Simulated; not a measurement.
# AlH₂ (doublet): correlated methods under varied settings

What do other methods and options give for AlH₂ (doublet) at this geometry, and how long do they take?

Computed with an electronic-structure code, Gaussian basis. Level: the settings change from run to run.

24 further runs of the same task are left out: 5 for a known fault of the program, 7 that didn't finish, 12 set aside as unsound or not needed.

## Step 1: The geometry

The geometry is a PBE0/def2-TZVP stationary point (not a proven minimum) of the parent state, kept for this charge and spin.

3 atoms, charge 0, spin multiplicity 2.

Atoms are counted from 1 here; the program's logs count them from 0.

Bond lengths: Al1–H2 1.722 Å, Al1–H3 1.722 Å. Angles: H2–Al1–H3 63.0°.

## Step 2: BCCD(T) on ROHF/def2-mTZVP

Input file in.yaml:

```yaml
crystal:
  periodic: [false, false, false]
  atoms:
    - {symbol: Al, position_ang: [0.000000, 0.000000, -0.102095]}
    - {symbol: H, position_ang: [0.000000, 0.899579, 1.366496]}
    - {symbol: H, position_ang: [0.000000, -0.899579, 1.366496]}
basis:
  gaussian: {orbitals: def2-mTZVP}
magnetization: {spin_polarized: false, initial_magnetization: 1}
correlation: {method: bccd_t, electrons: outside_noble_gas}
```

Command:

```console
$ dft run in.yaml --threads 1 --pin off --events-out ev --progress --plain --max-ram 2393MiB
```

Log, cut to the lines that bear on the results:

```text
Functional definition: HF
  name "HF"
  cite "Fock, Z. Phys. 61, 126 (1930) doi:10.1007/BF01340294"
  parent pbe
[...]
266 factors; integrals over basis functions are off by at most 4.3e-4 eV
[...]
mean field -6611.12805769 eV, -242.9544749365 hartree, gradient 3.1e-6 eV, S^2 0.750000; 4 other end points of the search recorded, 0 dependent functions left out
[...]
determinant -6611.12805769 eV, -242.9544749365 hartree, with singles and doubles -6612.88035204 eV, -243.0188705660 hartree
determinant -6610.34374755 eV, -242.9256520705 hartree, with singles and doubles -6612.43283079 eV, -243.0024244634 hartree
determinant -6611.12805769 eV, -242.9544749365 hartree, with singles and doubles -6612.88522739 eV, -243.0190497321 hartree
determinant -6610.34374755 eV, -242.9256520705 hartree, with singles and doubles -6612.43296599 eV, -243.0024294320 hartree
5 core orbitals not correlated: weight in the atoms' cores, before any rotation towards them, 1.000 or more for the frozen orbitals, at most 0.000 for the correlated occupied ones
reference -6611.12805769 eV, -242.9544749365 hartree; 3, 2 occupied and 20, 21 virtual orbitals, 266 factors
second order -1.18538878 eV of doubles, -0.01779047 eV of singles
cycle   1  -1.75755647 eV  change   -3.9e-4 eV  update   1.0e-2
[...]
cycle   9  -1.75269823 eV  change    7.0e-7 eV  update   3.9e-6
perturbative correction -0.04355437 eV, -0.0016005935 hartree
Total energy: -6612.92431029 eV, -243.0204860021 hartree
```

Wall time 0.96 s (1 thread of Arm Neoverse V1, shared host).

From the report: correlation -1.7963 eV; largest double amplitude 0.08.

## Step 3: FCI/6-31G

in.yaml: that of step 2 with these lines changed.

```diff
@@ -7,4 +7,5 @@
 basis:
-  gaussian: {orbitals: def2-mTZVP}
+  gaussian: {orbitals: 6-31G}
 magnetization: {spin_polarized: false, initial_magnetization: 1}
-correlation: {method: bccd_t, electrons: outside_noble_gas}
+correlation: {method: fci, electrons: outside_noble_gas}
+scf: {lower_state_search: off}
```

The command is unchanged.

Log, cut to the lines that bear on the results:

```text
Functional definition: HF
  name "HF"
  cite "Fock, Z. Phys. 61, 126 (1930) doi:10.1007/BF01340294"
  parent pbe
[...]
345 factors; integrals over basis functions are off by at most 8.2e-8 eV
[...]
mean field -6610.31633485 eV, -242.9246446723 hartree, gradient 2.9e-6 eV, S^2 0.750000; 0 other end points of the search recorded, 0 dependent functions left out
5 core orbitals not correlated: weight in the atoms' cores, before any rotation towards them, 1.000 or more for the frozen orbitals, at most 0.000 for the correlated occupied ones
reference -6610.31633485 eV, -242.9246446723 hartree; 3, 2 occupied and 9, 10 virtual orbitals, 345 factors
state -6611.86537846 eV, -242.9815709751 hartree
Total energy: -6611.86537846 eV, -242.9815709751 hartree
Checks for a lower state left out: stability, starts, cluster_reference, orbital_swaps, neighbouring_geometries, increment
```

Wall time 0.48 s (1 thread of Arm Neoverse V1, shared host).

From the report: 3,884 determinants, symmetry A1.

## Step 4: CCSDT(Q)/B on UHF/def2-mTZVP

Input file in.yaml:

```yaml
crystal:
  periodic: [false, false, false]
  atoms:
    - {symbol: Al, position_ang: [0.000000, 0.000000, -0.102095]}
    - {symbol: H, position_ang: [0.000000, 0.899579, 1.366496]}
    - {symbol: H, position_ang: [0.000000, -0.899579, 1.366496]}
basis:
  gaussian: {orbitals: def2-mTZVP}
magnetization: {spin_polarized: true, initial_magnetization: 1}
correlation: {method: ccsdt_q_b, electrons: outside_noble_gas}
accuracy: high
scf: {lower_state_search: full}
```

The command is unchanged.

Log, cut to the lines that bear on the results:

```text
Functional definition: HF
  name "HF"
  cite "Fock, Z. Phys. 61, 126 (1930) doi:10.1007/BF01340294"
  parent pbe
[...]
471 factors; integrals over basis functions are off by at most 3.6e-9 eV
[...]
mean field -6611.16103054 eV, -242.9556866663 hartree, gradient 2.8e-8 eV, S^2 0.755980; 14 other end points of the search recorded, 0 dependent functions left out
determinant -6611.16103054 eV, -242.9556866663 hartree, with singles and doubles -6612.88434010 eV, -243.0190171246 hartree
determinant -6610.52102669 eV, -242.9321669586 hartree, with singles and doubles -6612.43741501 eV, -243.0025929306 hartree
determinant -6609.31892777 eV, -242.8879906382 hartree, with singles and doubles -6610.62461235 eV, -242.9359736616 hartree
determinant -6608.90019106 eV, -242.8726023479 hartree, with singles and doubles -6610.56205110 eV, -242.9336745781 hartree
determinant -6608.18893801 eV, -242.8464642807 hartree, with singles and doubles -6610.49038733 eV, -242.9310409829 hartree
determinant -6608.03879249 eV, -242.8409465345 hartree, with singles and doubles -6610.06500253 eV, -242.9154083799 hartree
determinant -6611.16103054 eV, -242.9556866663 hartree, with singles and doubles -6612.88798606 eV, -243.0191511113 hartree
determinant -6610.52102669 eV, -242.9321669586 hartree, with singles and doubles -6612.43619909 eV, -243.0025482462 hartree
5 core orbitals not correlated: weight in the atoms' cores, before any rotation towards them, 1.000 or more for the frozen orbitals, at most 0.000 for the correlated occupied ones
reference -6611.16103054 eV, -242.9556866663 hartree; 3, 2 occupied and 20, 21 virtual orbitals, 471 factors
second order -1.17843538 eV of doubles, -0.00000000 eV of singles
cycle   1  -1.49521628 eV  change   -3.2e-1 eV  update   6.6e-2
[...]
cycle  23  -1.78368899 eV  change  -3.9e-10 eV  update  4.4e-10
perturbative correction 0.00022941 eV, 0.0000084306 hartree
Total energy: -6612.94449012 eV, -243.0212275971 hartree
```

Run time: 3.5 s. Hardware: 1 thread of Arm Neoverse V1, shared host.

From the report: ⟨S²⟩ of the determinant 0.756 (pure doublet: 0.75); correlation -1.7835 eV; T1 0.026; largest double amplitude 0.08.

## Step 5: BCCD(T) on UHF/cc-pVTZ-DK

Input file in.yaml:

```yaml
crystal:
  periodic: [false, false, false]
  atoms:
    - {symbol: Al, position_ang: [0.000000, 0.000000, -0.102095]}
    - {symbol: H, position_ang: [0.000000, 0.899579, 1.366496]}
    - {symbol: H, position_ang: [0.000000, -0.899579, 1.366496]}
basis:
  gaussian: {orbitals: cc-pVTZ-DK}
magnetization: {spin_polarized: true, initial_magnetization: 1}
correlation: {method: bccd_t, electrons: valence}
scf: {omitted_lower_state_checks: [cluster_reference]}
```

Same command.

Log, cut to the lines that bear on the results:

```text
Functional definition: HF
  name "HF"
  cite "Fock, Z. Phys. 61, 126 (1930) doi:10.1007/BF01340294"
  parent pbe
[...]
367 factors; integrals over basis functions are off by at most 1.0e-3 eV
[...]
mean field -6623.32239495 eV, -243.4026085653 hartree, gradient 2.9e-6 eV, S^2 0.761223; 7 other end points of the search recorded, 0 dependent functions left out
5 core orbitals not correlated: weight in the atoms' cores, before any rotation towards them, 1.000 or more for the frozen orbitals, at most 0.000 for the correlated occupied ones
reference -6623.32239495 eV, -243.4026085653 hartree; 3, 2 occupied and 54, 55 virtual orbitals, 367 factors
second order -2.00541327 eV of doubles, -0.00000000 eV of singles
cycle   1  -2.38705752 eV  change   -3.8e-1 eV  update   6.0e-2
[...]
cycle  11  -2.58608378 eV  change    3.4e-7 eV  update   4.1e-6
perturbative correction -0.07368710 eV, -0.0027079509 hartree
Total energy: -6625.98216583 eV, -243.5003533424 hartree
Relativity: scalar
Checks for a lower state left out: cluster_reference
```

It took 1.8 s on 1 thread of Arm Neoverse V1, shared host.

From the report: ⟨S²⟩ of the determinant 0.761 (pure doublet: 0.75); correlation -2.6598 eV; largest double amplitude 0.06.

## Step 6: MRCISD+Q(1,8)/def2-SVP

Input file in.yaml:

```yaml
crystal:
  periodic: [false, false, false]
  atoms:
    - {symbol: Al, position_ang: [0.000000, 0.000000, -0.102095]}
    - {symbol: H, position_ang: [0.000000, 0.899579, 1.366496]}
    - {symbol: H, position_ang: [0.000000, -0.899579, 1.366496]}
basis:
  gaussian: {orbitals: def2-SVP}
magnetization: {spin_polarized: false, initial_magnetization: 1}
hamiltonian: {pseudopotentials: {relativity: scalar}}
correlation: {method: fic_mrcisd_q, electrons: outside_noble_gas, active_space: {window: {electrons: 1, orbitals: 8}, states: [{multiplicity: 2, weights: [0.5, 1, 1, 1]}]}}
accuracy: high
```

Launched as before.

Log, cut to the lines that bear on the results:

```text
Functional definition: HF
  name "HF"
  cite "Fock, Z. Phys. 61, 126 (1930) doi:10.1007/BF01340294"
  parent pbe
[...]
501 factors; integrals over basis functions are off by at most 3.8e-9 eV
[...]
mean field -6619.79889014 eV, -243.2731221518 hartree, gradient 6.5e-9 eV, S^2 0.750000; 4 other end points of the search recorded, 0 dependent functions left out
reference -6619.79889014 eV, -243.2731221518 hartree; 8, 7 occupied and 20, 21 virtual orbitals, 501 factors
state -6619.70747982 eV, -243.2697628846 hartree
state -6616.24547332 eV, -243.1425364923 hartree
state -6613.63646943 eV, -243.0466573679 hartree
state -6611.56846147 eV, -242.9706594770 hartree
contracted CI cycle   1: correlation 0.00000000 eV, 0.0000000000 hartree, residual 1.02e1 eV
contracted CI cycle   2: correlation -2.10952159 eV, -0.0775234886 hartree, residual 1.82e0 eV
contracted CI cycle   3: correlation -2.21244010 eV, -0.0813056740 hartree, residual 6.56e-1 eV
[...]
contracted CI cycle  63: correlation -2.83412267 eV, -0.1041520870 hartree, residual 1.44e-7 eV
contracted CI cycle  64: correlation -2.83412267 eV, -0.1041520870 hartree, residual 1.47e-8 eV
contracted CI cycle  65: correlation -2.83412267 eV, -0.1041520870 hartree, residual 6.59e-9 eV
contracted CI cycle  66: correlation -2.83412267 eV, -0.1041520870 hartree, residual 5.41e-9 eV
contracted CI cycle  67: correlation -2.83412267 eV, -0.1041520870 hartree, residual 7.99e-8 eV
contracted CI cycle  68: correlation -2.83412267 eV, -0.1041520870 hartree, residual 4.00e-9 eV
contracted CI cycle  69: correlation -2.83412267 eV, -0.1041520870 hartree, residual 1.75e-9 eV
contracted CI cycle  70: correlation -2.83412267 eV, -0.1041520870 hartree, residual 1.12e-9 eV
state -6611.56846147 eV, -242.9706594770 hartree; corrected -6615.86318842 eV, -243.1284877815 hartree
WARN: 4 active orbitals are nearly empty or full. The corrections depend on them more than the energy does, and are more stable in an active space without them
Total energy: -6617.96353889 eV, -243.2056742375 hartree
Relativity: scalar
```

It took 7.5 s on 1 thread of Arm Neoverse V1, shared host.

From the report: 4 determinants; active occupations (of the averaged states) 0.29, 0.29, 0.29, 0.14, 0.00, 0.00, 0.00, 0.00. The report marks this result as in doubt.

## Step 7: CCSD(T)/aug-cc-pVDZ

Input file in.yaml:

```yaml
crystal:
  periodic: [false, false, false]
  atoms:
    - {symbol: Al, position_ang: [0.000000, 0.000000, -0.102095]}
    - {symbol: H, position_ang: [0.000000, 0.899579, 1.366496]}
    - {symbol: H, position_ang: [0.000000, -0.899579, 1.366496]}
basis:
  gaussian: {orbitals: aug-cc-pVDZ}
magnetization: {spin_polarized: true, initial_magnetization: 1}
hamiltonian: {xc: {name: PBE0}}
correlation: {method: ccsd_t, electrons: all}
scf: {lower_state_search: full}
output: {forces: true}
```

The command is unchanged.

Log, cut to the lines that bear on the results:

```text
Functional definition: PBE0
  name "PBE0"
  cite "Adamo & Barone, J. Chem. Phys. 110, 6158 (1999) doi:10.1063/1.478522"
  cite "Perdew, Burke & Ernzerhof, Phys. Rev. Lett. 77, 3865 (1996) doi:10.1103/PhysRevLett.77.3865"
  parent pbe
[...]
439 factors; integrals over basis functions are off by at most 1.6e-3 eV
[...]
mean field -6622.69424548 eV, -243.3795244982 hartree, gradient 1.9e-6 eV, S^2 0.753784; 6 other end points of the search recorded, 0 dependent functions left out
reference -6611.06145358 eV, -242.9520272805 hartree; 8, 7 occupied and 37, 38 virtual orbitals, 439 factors
second order -2.05185017 eV of doubles, -0.12224908 eV of singles
cycle   1  -2.53409671 eV  change   -3.6e-1 eV  update   5.5e-2
[...]
cycle  15  -2.70709252 eV  change    3.8e-8 eV  update   1.3e-7
perturbative correction -0.06986389 eV, -0.0025674505 hartree
[...]
Total energy: -6613.83840999 eV, -243.0540785464 hartree
Atom 0 at     0.000000     0.000000    -0.102095 Å, force     0.000000     0.000000     3.019603 eV/Å
Atom 1 at     0.000000     0.899579     1.366496 Å, force     0.000000     1.455671    -1.509801 eV/Å
Atom 2 at     0.000000    -0.899579     1.366496 Å, force    -0.000000    -1.455671    -1.509801 eV/Å
Dipole moment:    -0.000000    -0.000000    -0.508980 e Å
```

Wall time 10 s (1 thread of Arm Neoverse V1, shared host).

From the report: ⟨S²⟩ of the determinant 0.754 (pure doublet: 0.75); correlation -2.7770 eV; T1 0.011; largest double amplitude 0.04. The orbitals are Kohn-Sham ones, so correlation energy and T1 don't compare with those on Hartree-Fock orbitals.

## Step 8: All runs side by side

 † marks a result that the program doubts.

```
                                                            level         correlated  functions  energy (eV)    time
                                       BCCD(T) on ROHF/def2-mTZVP  outside noble gas         28   -6612.9243  0.96 s
                                                        FCI/6-31G  outside noble gas         17   -6611.8654  0.48 s
                                     CCSDT(Q)/B on UHF/def2-mTZVP  outside noble gas         28   -6612.9445   3.5 s
                                        BCCD(T) on UHF/cc-pVTZ-DK            valence         62   -6625.9822   1.8 s
MRCISD+Q(1,8)/def2-SVP (mean of several states, relativity set) †  outside noble gas         28   -6617.9635   7.5 s
                           CCSD(T)/aug-cc-pVDZ (on PBE0 orbitals)                all         45   -6613.8384    10 s
```

## Step 9: Summary of results

```
quantity                                         value
    runs                                             6
quickest                             FCI/6-31G, 0.48 s
 slowest  CCSD(T)/aug-cc-pVDZ (on PBE0 orbitals), 10 s
```

**Reading.** Total energies in different bases, with other cores or another treatment of relativity can't be set against each other. CCSD(T)/aug-cc-pVDZ (on PBE0 orbitals) took 22 times as long as FCI/6-31G; the jobs differ in more than the method.
